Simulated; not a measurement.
According to the unnamed program at the PBE level (PAW), Ta in the bcc (W type) structure (Im-3m) relaxes to a = 3.319 Å.

Electronic character: metallic (no gap). Gap from PBE with spin–orbit coupling: none (metallic).

An equation-of-state fit gives a bulk modulus of 196 GPa.

Measured, for comparison: a (Å) 3.299 [static lattice; 0 K; as given in Daniel Mejia-Rodriguez, S. B. Trickey, Physical review. B. (2018), arXiv:1807.09216] against 3.319; B₀ (GPa) 198 [static lattice; 0 K; as given in H. Levämäki, M. P. J. Punkkinen, K. Kokko et al., Physical Review B (2014), arXiv:1402.3671] against 196. The calculation is for a static lattice.

Symmetry was held in the PBE relaxation. The run is not spin-polarised. Spin–orbit coupling is left out wherever it is not named.

Potentials: the earlier of the program's two PAW sets.
